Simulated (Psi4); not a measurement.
# CClF3 (SMILES FC(F)(F)Cl): BLYP/def2-SVPD

What is the energy change on altering one bond length of CClF3 at BLYP/def2-SVPD? 

Program for the calculation: Psi4 1.11.

3 further runs of the same task are left out: 3 that didn't finish.

**The experiment to reproduce.**

NIST CCCBDB quotes, for the gas: dipole moment 0.5 D.

The runs below are set against these values where they give the same quantity.

### Step 1. Starting point

The species is CClF3 (5 atoms), meant as a singlet with charge 0. SMILES: `FC(F)(F)Cl`. The shape is that of a PBE0-D4/def2-TZVP optimisation.

Bond lengths: F1–C2 1.322 Å, C2–F3 1.322 Å, C2–F4 1.322 Å, C2–Cl5 1.756 Å. Angles: F1–C2–F3 108.7°, F1–C2–F4 108.7°, F1–C2–Cl5 110.2°, F3–C2–F4 108.7°, F3–C2–Cl5 110.2°, F4–C2–Cl5 110.2°.

### Step 2. Energy and forces at BLYP/def2-SVPD

job.py reads:

```python
import psi4

psi4.set_memory(1600000000)
psi4.set_num_threads(1)
psi4.set_output_file('output.dat', False)

mol = psi4.geometry("""
0 1
F      0.40383447     0.03609377     2.50596581
C     -0.00415740    -0.15590241     0.04932185
F     -2.36140177    -0.89686402    -0.31577324
F      1.53389070    -1.88783640    -0.88533669
Cl     0.52213133     2.76523624    -1.43241240
units bohr
symmetry c1
""")

options = {'basis': 'def2-SVPD', 'reference': 'rks', 'puream': True, 'e_convergence': 1e-09, 'd_convergence': 1e-08, 'scf_type': 'pk', 'dft_radial_points': 99, 'dft_spherical_points': 590}
psi4.set_options(options)

E, wfn = psi4.gradient('BLYP', molecule=mol, return_wfn=True)
psi4.oeprop(wfn, 'WIBERG_LOWDIN_INDICES', 'LOWDIN_CHARGES', 'MAYER_INDICES')
print('gradient / Eh bohr^-1')
print(E.np.round(6))
print(f'energy = {wfn.energy():.10f} Eh')
```

Run with:

```sh
$ python job.py
```

output.dat:

```text
[...]
  Running in c1 symmetry.
[...]
  Nuclear repulsion =  251.228625154447599
[...]
  Multiplicity = 1
[...]
  Nalpha       = 25
  Nbeta        = 25
[...]
    Number of basis functions: 116
[...]
   @RKS iter   1:  -797.33335147448270    1.70964e-01   4.67888e-03 ADIIS/DIIS
[...]
   @RKS iter  11:  -797.42575132122295   -1.70530e-12   3.00540e-09 DIIS
[...]
    Orbital Energies [Eh]
    ---------------------
    Doubly Occupied:
       1A   -100.759468     2A    -24.372069     3A    -24.372062
       4A    -24.372048     5A    -10.238024     6A     -9.223251
       7A     -7.063279     8A     -7.050894     9A     -7.050894
      10A     -1.242650    11A     -1.147914    12A     -1.147894
      13A     -0.822588    14A     -0.646179    15A     -0.575270
      16A     -0.575264    17A     -0.541673    18A     -0.444498
      19A     -0.444496    20A     -0.412008    21A     -0.412000
      22A     -0.385111    23A     -0.382897    24A     -0.311045
      25A     -0.311043
[...]
  @RKS Final Energy:  -797.42575132122295
   => Energetics <=
    Nuclear Repulsion Energy =            251.2286251544475988
    One-Electron Energy =               -1602.2657345167692711
    Two-Electron Energy =                 618.5546585005356519
    DFT Exchange-Correlation Energy =     -64.9433004594369407
    Empirical Dispersion Energy =           0.0000000000000000
    VV10 Nonlocal Energy =                  0.0000000000000000
    Total Energy =                       -797.4257513212229469
[...]
 Multipole Moments:
 ------------------------------------------------------------------------------------
     Multipole            Electronic (a.u.)      Nuclear  (a.u.)        Total (a.u.)
 ------------------------------------------------------------------------------------
 L = 1.  Multiply by 2.5417464519 to convert [e a0] to [Debye]
 Dipole X            :         -0.1327989            0.1522480            0.0194491
 Dipole Y            :         -0.7373117            0.8448433            0.1075317
 Dipole Z            :          0.3740585           -0.4285312           -0.0544727
 Magnitude           :                                                    0.1221008
[...]
  -Total Gradient:
     Atom            X                  Y                   Z
    ------   -----------------  -----------------  -----------------
       1       -0.004580144770    -0.002418219371    -0.027155747793
       2       -0.000665784322    -0.003808026863     0.001953830607
       3        0.026117176565     0.007948769028     0.004197045020
       4       -0.017126906969     0.018940782028     0.010501662399
       5       -0.003730815075    -0.020665026749     0.010484036006
[...]
```

Standard output:

```text
gradient / Eh bohr^-1
[[-0.00458  -0.002418 -0.027156]
 [-0.000666 -0.003808  0.001954]
 [ 0.026117  0.007949  0.004197]
 [-0.017127  0.018941  0.010502]
 [-0.003731 -0.020665  0.010484]]
energy = -797.4257513212 Eh
```

Run time: 28 s. Hardware: 1 thread of Intel Xeon Platinum 8375C at 2.90GHz (Ice Lake), shared host; peak memory 0.67 GiB.

### Step 3. The distorted shape: the energy at BLYP/def2-SVPD

input.json reads:

```json
{
  "schema_name": "qcschema_input",
  "schema_version": 1,
  "molecule": {
    "schema_name": "qcschema_molecule",
    "schema_version": 2,
    "symbols": ["F", "C", "F", "F", "Cl"],
    "geometry": [-0.01718139, -2.30073778, 3.69131353, -0.42517326, -2.49273395, 1.23466957, -2.78241763, -3.23369557, 0.86957448, 1.11287483, -4.22466794, 0.30001103, 0.52213133, 2.76523624, -1.4324124],
    "molecular_charge": 0,
    "molecular_multiplicity": 1,
    "fix_symmetry": "c1"
  },
  "driver": "energy",
  "model": {
    "method": "blyp",
    "basis": "def2-SVPD"
  },
  "keywords": {
    "puream": true,
    "e_convergence": 1e-09,
    "d_convergence": 1e-08,
    "scf_type": "pk",
    "dft_radial_points": 99,
    "dft_spherical_points": 590
  }
}
```

Run with:

```sh
$ psi4 --qcschema input.json -n 1 --memory 1600MB
```

stdout:

```text
[...]
  Running in c1 symmetry.
[...]
  Nuclear repulsion =  205.325110075273813
[...]
  Multiplicity = 1
[...]
  Nalpha       = 25
  Nbeta        = 25
[...]
    Number of basis functions: 116
[...]
   @RKS iter   1:  -797.04967674663976    4.29555e-02   5.52296e-03 DIIS/ADIIS
[...]
   @RKS iter  17:  -797.31943294857149   -6.70752e-12   4.20342e-09 DIIS
[...]
    Orbital Energies [Eh]
    ---------------------
    Doubly Occupied:
       1A   -100.717522     2A    -24.426201     3A    -24.426186
       4A    -24.426175     5A    -10.269859     6A     -9.177047
       7A     -7.018391     8A     -7.004889     9A     -7.004889
      10A     -1.281608    11A     -1.190489    12A     -1.190469
      13A     -0.701006    14A     -0.691635    15A     -0.611287
      16A     -0.611280    17A     -0.564804    18A     -0.486097
      19A     -0.486095    20A     -0.449983    21A     -0.449975
      22A     -0.426305    23A     -0.298970    24A     -0.260624
      25A     -0.260624
[...]
  @RKS Final Energy:  -797.31943294857149
   => Energetics <=
    Nuclear Repulsion Energy =            205.3251100752738125
    One-Electron Energy =               -1510.1268004235539593
    Two-Electron Energy =                 572.2125422259666720
    DFT Exchange-Correlation Energy =     -64.7302848262580284
    Empirical Dispersion Energy =           0.0000000000000000
    VV10 Nonlocal Energy =                  0.0000000000000000
    Total Energy =                       -797.3194329485714889
[...]
 Multipole Moments:
 ------------------------------------------------------------------------------------
     Multipole            Electronic (a.u.)      Nuclear  (a.u.)        Total (a.u.)
 ------------------------------------------------------------------------------------
 L = 1.  Multiply by 2.5417464519 to convert [e a0] to [Debye]
 Dipole X            :         -0.4342757            0.2289740           -0.2053018
 Dipole Y            :         -2.4105142            1.2707078           -1.1398064
 Dipole Z            :          1.2227828           -0.6445491            0.5782336
 Magnitude           :                                                    1.2944735
[...]
```

The result, in JSON:

```text
{
 "driver": "energy",
 "model": {
  "method": "blyp",
  "basis": "def2-SVPD"
 },
 "success": true,
 "return_result": -797.3194329485715,
 "properties": {
  "calcinfo_nbasis": 116,
  "calcinfo_nmo": 116,
  "calcinfo_nalpha": 25,
  "calcinfo_nbeta": 25,
  "calcinfo_natom": 5,
  "nuclear_repulsion_energy": 205.3251100752738,
  "return_energy": -797.3194329485715,
  "scf_one_electron_energy": -1510.126800423554,
  "scf_two_electron_energy": 572.2125422259667,
  "scf_xc_energy": -64.73028482625803,
  "scf_dipole_moment": [-0.20530177277732609, -1.1398064093656552, 0.5782336402795227],
  "scf_total_energy": -797.3194329485715,
  "scf_iterations": 17
 }
}
```

It took 25 s on 1 thread of Intel Xeon Platinum 8375C at 2.90GHz (Ice Lake), shared host; peak memory 0.67 GiB.

### Step 4. Outcome

At BLYP/def2-SVPD:

| quantity | value |
| --- | --- |
| first shape: total energy | -797.42575 Eh |
| first shape: dipole moment | 0.31 D |
| first shape: HOMO energy | -8.46 eV |
| first shape: LUMO energy | -1.24 eV |
| first shape: HOMO–LUMO gap | 7.22 eV |
| first shape: largest force on an atom | 1.422 eV/Å |
| distorted shape: total energy | -797.31943 Eh |
| distorted shape: dipole moment | 3.29 D |
| distorted shape: HOMO energy | -7.09 eV |
| distorted shape: LUMO energy | -6.82 eV |
| distorted shape: HOMO–LUMO gap | 0.27 eV |
| energy change with the C2–Cl5 bond stretched from 1.756 to 3.160 Å | 2.893 eV |

**Reading.** One bond (distorted shape) is far stretched, which a spin-restricted single reference describes badly; a broken-symmetry solution may lie lower. With the C2–Cl5 bond stretched from 1.756 to 3.160 Å the energy rises by 2.89 eV (67 kcal/mol). The first shape isn't relaxed at this level, so the change isn't measured from a minimum. A restricted reference can't describe the breaking bond well at this length. The largest force (first shape) is 1.42 eV/Å: the shape isn't a stationary point for this species at this level. The measured dipole moment is 0.50 D (NIST CCCBDB); the computed value is 0.19 D (38 %) too low.
